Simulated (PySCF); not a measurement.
# AlH3O (AlH2(OH)) at SVWN5/STO-3G

Aim: the vertical singlet–triplet gap of AlH3O (AlH2(OH)) at SVWN5/STO-3G, from 2 runs. The job is set up through a Python script.

The calculation is run with PySCF 2.14.0.

14 further runs of the same task are left out: 2 that didn't finish, 12 set aside as unsound or not needed.

## 1. The structure to begin with

AlH3O: 5 atoms, total charge 0, spin state singlet. SMILES: `[H][Al]([H])[OH]`. The shape comes from GFN2-xTB, which is rough for such elements, and wasn't checked as a minimum.

Bond lengths: Al1–O4 1.636 Å, Al1–H2 1.532 Å, Al1–H3 1.531 Å, O4–H5 0.949 Å. Angles: Al1–O4–H5 179.6°, H2–Al1–O4 120.0°, H3–Al1–O4 120.0°, H2–Al1–H3 120.0°.

## 2. A single-point energy at SVWN5/STO-3G

job.py

```python
from pyscf import gto, dft

system = gto.M(
    atom='''
Al     0.513571     0.852493    -0.206490
H      3.399580     0.788450    -0.418348
H     -0.908996     3.342944    -0.589236
O     -1.049648    -1.738605     0.428325
H     -1.954506    -3.245283     0.785748
''',
    unit='bohr',
    charge=0,
    verbose=4,
    basis='sto-3g',
    max_memory=1860,
    spin=0,
)

calc0 = dft.RKS(system, xc='svwn')
calc0.grids.level = 5
calc0.conv_tol = 1e-10
calc0.kernel()
if not calc0.converged:
    calc0 = calc0.newton().run(calc0.mo_coeff, calc0.mo_occ)

e_tot = calc0.e_tot
print('Final energy', e_tot)
```

The run is started by

```bash
OMP_NUM_THREADS=1 python job.py
```

Log:

```text
PySCF version 2.14.0

[INPUT] num. atoms = 5
[INPUT] num. electrons = 24
[INPUT] charge = 0
[INPUT] spin (= nelec alpha-beta = 2S) = 0
[INPUT] symmetry False subgroup None
[INPUT] Mole.unit = bohr
[INPUT] Symbol           X                Y                Z      unit          X                Y                Z       unit  Magmom
[INPUT]  1 Al     0.271770069389   0.451119868069  -0.109269802283 AA    0.513571000000   0.852493000000  -0.206490000000 Bohr   0.0
[INPUT]  2 H      1.798980262699   0.417229771950  -0.221380227834 AA    3.399580000000   0.788450000000  -0.418348000000 Bohr   0.0
[INPUT]  3 H     -0.481019968017   1.769009782182  -0.311810263054 AA   -0.908996000000   3.342944000000  -0.589236000000 Bohr   0.0
[INPUT]  4 O     -0.555449801088  -0.920030144792   0.226659828867 AA   -1.049648000000  -1.738605000000   0.428325000000 Bohr   0.0
[INPUT]  5 H     -1.034280033806  -1.717329806586   0.415799935126 AA   -1.954506000000  -3.245283000000   0.785748000000 Bohr   0.0

nuclear repulsion = 53.3196515667124
number of shells = 11
number of NR pGTOs = 51
number of NR cGTOs = 17
basis = sto-3g
ecp = {}

******** <class 'pyscf.dft.rks.RKS'> ********
method = RKS
initial guess = minao
damping factor = 0
level_shift factor = 0
DIIS = <class 'pyscf.scf.diis.CDIIS'>
diis_start_cycle = 1
diis_space = 8
diis_damp = 0
SCF conv_tol = 1e-10
SCF conv_tol_grad = None
SCF max_cycles = 50
direct_scf = True
direct_scf_tol = 1e-13
XC library pyscf.dft.libxc version 7.0.0
    S. Lehtola, C. Steigemann, M. J.T. Oliveira, and M. A.L. Marques.,  SoftwareX 7, 1–5 (2018)
XC functionals = svwn
    P. A. M. Dirac.,  Math. Proc. Cambridge Philos. Soc. 26, 376 (1930)
    F. Bloch.,  Z. Phys. 57, 545 (1929)
    S. H. Vosko, L. Wilk, and M. Nusair.,  Can. J. Phys. 58, 1200 (1980)
radial grids:
    Treutler-Ahlrichs [JCP 102, 346 (1995); DOI:10.1063/1.469408] (M4) radial grids

becke partition: Becke, JCP 88, 2547 (1988); DOI:10.1063/1.454033
pruning grids: <function nwchem_prune>
grids dens level: 5
symmetrized grids: False
atomic radii adjust function: <function treutler_atomic_radii_adjust>
small_rho_cutoff = 0
Set gradient conv threshold to 1e-05
Initial guess from minao.
tot grids = 156648
init E= -313.689381372545
  HOMO = -0.301076697912427  LUMO = 0.0368774042894296  gap/eV = 9.19620
cycle= 1 E= -313.62969022125  delta_E= 0.0597  |g|= 0.656  |ddm|= 2.46
  HOMO = 0.177193736893777  LUMO = 0.257027612907489  gap/eV = 2.17239
cycle= 2 E= -312.415141402651  delta_E= 1.21  |g|= 2.11  |ddm|= 3.12
  HOMO = -0.0502224278968803  LUMO = 0.179779428392382  gap/eV = 6.25867
cycle= 3 E= -313.783114393695  delta_E= -1.37  |g|= 0.0773  |ddm|= 2.49
  HOMO = -0.0434136918293101  LUMO = 0.165705393589092  gap/eV = 5.69042
cycle= 4 E= -313.786377992287  delta_E= -0.00326  |g|= 0.0344  |ddm|= 0.241
  HOMO = -0.0494470781541471  LUMO = 0.163327571465117  gap/eV = 5.78989
cycle= 5 E= -313.78684782397  delta_E= -0.00047  |g|= 0.00676  |ddm|= 0.0531
  HOMO = -0.0497314782111232  LUMO = 0.164074145592061  gap/eV = 5.81795
cycle= 6 E= -313.786865017857  delta_E= -1.72e-05  |g|= 0.00197  |ddm|= 0.00916
  HOMO = -0.0501448078267659  LUMO = 0.164047149299901  gap/eV = 5.82846
cycle= 7 E= -313.786866502068  delta_E= -1.48e-06  |g|= 7.25e-05  |ddm|= 0.00296
  HOMO = -0.0501567740126949  LUMO = 0.164059723629424  gap/eV = 5.82913
cycle= 8 E= -313.786866504073  delta_E= -2e-09  |g|= 6.96e-06  |ddm|= 0.000131
  HOMO = -0.0501554105501629  LUMO = 0.164060048362821  gap/eV = 5.82910
cycle= 9 E= -313.786866504091  delta_E= -1.77e-11  |g|= 5.23e-07  |ddm|= 1.04e-05
  HOMO = -0.0501552241583206  LUMO = 0.164060056216952  gap/eV = 5.82909
Extra cycle  E= -313.786866504091  delta_E= -4.55e-13  |g|= 7.53e-07  |ddm|= 2.44e-06
converged SCF energy = -313.786866504091
Final energy -313.78686650409134
```

Run time: 1.8 s. Hardware: 1 thread of Arm Neoverse V1, shared host; peak memory 0.14 GiB.

## 3. The triplet at the same level

run.py

```python
from pyscf import gto, dft

molecule = gto.M(
    atom='''
Al     0.513571     0.852493    -0.206490
H      3.399580     0.788450    -0.418348
H     -0.908996     3.342944    -0.589236
O     -1.049648    -1.738605     0.428325
H     -1.954506    -3.245283     0.785748
''',
    verbose=4,
    basis='sto-3g',
    spin=2,
    unit='bohr',
    max_memory=1860,
)

myscf = dft.UKS(molecule, xc='svwn')
myscf.grids.level = 5
myscf.conv_tol = 1e-10
myscf.kernel()
if not myscf.converged:
    myscf = myscf.newton().run(myscf.mo_coeff, myscf.mo_occ)

e_tot = myscf.e_tot
print('Final energy', e_tot)
```

The run is started by

```bash
OMP_NUM_THREADS=1 python run.py
```

Log:

```text
PySCF version 2.14.0

[INPUT] num. atoms = 5
[INPUT] num. electrons = 24
[INPUT] charge = 0
[INPUT] spin (= nelec alpha-beta = 2S) = 2
[INPUT] symmetry False subgroup None
[INPUT] Mole.unit = bohr
[INPUT] Symbol           X                Y                Z      unit          X                Y                Z       unit  Magmom
[INPUT]  1 Al     0.271770069389   0.451119868069  -0.109269802283 AA    0.513571000000   0.852493000000  -0.206490000000 Bohr   0.0
[INPUT]  2 H      1.798980262699   0.417229771950  -0.221380227834 AA    3.399580000000   0.788450000000  -0.418348000000 Bohr   0.0
[INPUT]  3 H     -0.481019968017   1.769009782182  -0.311810263054 AA   -0.908996000000   3.342944000000  -0.589236000000 Bohr   0.0
[INPUT]  4 O     -0.555449801088  -0.920030144792   0.226659828867 AA   -1.049648000000  -1.738605000000   0.428325000000 Bohr   0.0
[INPUT]  5 H     -1.034280033806  -1.717329806586   0.415799935126 AA   -1.954506000000  -3.245283000000   0.785748000000 Bohr   0.0

nuclear repulsion = 53.3196515667124
number of shells = 11
number of NR pGTOs = 51
number of NR cGTOs = 17
basis = sto-3g
ecp = {}

******** <class 'pyscf.dft.uks.UKS'> ********
method = UKS
initial guess = minao
damping factor = 0
level_shift factor = 0
DIIS = <class 'pyscf.scf.diis.CDIIS'>
diis_start_cycle = 1
diis_space = 8
diis_damp = 0
SCF conv_tol = 1e-10
SCF conv_tol_grad = None
SCF max_cycles = 50
direct_scf = True
direct_scf_tol = 1e-13
number electrons alpha = 13  beta = 11
XC library pyscf.dft.libxc version 7.0.0
    S. Lehtola, C. Steigemann, M. J.T. Oliveira, and M. A.L. Marques.,  SoftwareX 7, 1–5 (2018)
XC functionals = svwn
    P. A. M. Dirac.,  Math. Proc. Cambridge Philos. Soc. 26, 376 (1930)
    F. Bloch.,  Z. Phys. 57, 545 (1929)
    S. H. Vosko, L. Wilk, and M. Nusair.,  Can. J. Phys. 58, 1200 (1980)
radial grids:
    Treutler-Ahlrichs [JCP 102, 346 (1995); DOI:10.1063/1.469408] (M4) radial grids

becke partition: Becke, JCP 88, 2547 (1988); DOI:10.1063/1.454033
pruning grids: <function nwchem_prune>
grids dens level: 5
symmetrized grids: False
atomic radii adjust function: <function treutler_atomic_radii_adjust>
small_rho_cutoff = 0
Set gradient conv threshold to 1e-05
tot grids = 156648
init E= -313.689381372545
[... the frontier-level lines of each cycle are left out ...]


cycle= 1 E= -313.333180156916  delta_E= 0.356  |g|= 0.457  |ddm|= 2.09
cycle= 2 E= -311.106933201883  delta_E= 2.23  |g|= 1.91  |ddm|= 3.61


cycle= 3 E= -313.387282396771  delta_E= -2.28  |g|= 0.389  |ddm|= 3.24


cycle= 4 E= -313.531678223703  delta_E= -0.144  |g|= 0.0483  |ddm|= 0.767


cycle= 5 E= -313.530296253456  delta_E= 0.00138  |g|= 0.0626  |ddm|= 0.221


cycle= 6 E= -313.534465936438  delta_E= -0.00417  |g|= 0.00981  |ddm|= 0.106


cycle= 7 E= -313.534537365957  delta_E= -7.14e-05  |g|= 0.00483  |ddm|= 0.0206


cycle= 8 E= -313.534554104355  delta_E= -1.67e-05  |g|= 0.00171  |ddm|= 0.0425


cycle= 9 E= -313.534564717607  delta_E= -1.06e-05  |g|= 0.000155  |ddm|= 0.0292


cycle= 10 E= -313.534564743447  delta_E= -2.58e-08  |g|= 2.06e-05  |ddm|= 0.000459


cycle= 11 E= -313.534564744047  delta_E= -6e-10  |g|= 7.42e-06  |ddm|= 7.2e-05


cycle= 12 E= -313.534564744123  delta_E= -7.7e-11  |g|= 1.48e-06  |ddm|= 1.92e-05


Extra cycle  E= -313.534564744045  delta_E= 7.84e-11  |g|= 8.83e-06  |ddm|= 1.91e-05
converged SCF energy = -313.534564744045  <S^2> = 2.0005445  2S+1 = 3.000363
Final energy -313.53456474404504
```

Wall time 2.7 s (1 thread of Arm Neoverse V1, shared host); peak memory 0.14 GiB.

## 4. What came out

Level: SVWN5/STO-3G.

| quantity | value |
| --- | --- |
| singlet: total energy | -313.78687 Eh |
| singlet: dipole moment | 1.58 D |
| singlet: HOMO energy | -1.36 eV |
| singlet: LUMO energy | 4.46 eV |
| singlet: HOMO–LUMO gap | 5.83 eV |
| triplet: total energy | -313.53456 Eh |
| triplet: dipole moment | 2.60 D |
| triplet: ⟨S²⟩ | 2.001 |
| vertical energy of the triplet above the singlet | 6.865 eV |

**Reading.** At this shape the triplet lies 6.87 eV (158 kcal/mol) above the singlet. In a minimal basis such a difference can be off by several eV, whatever the method. Mulliken charges (triplet) run from -0.32 on O4 to +0.30 on Al1.
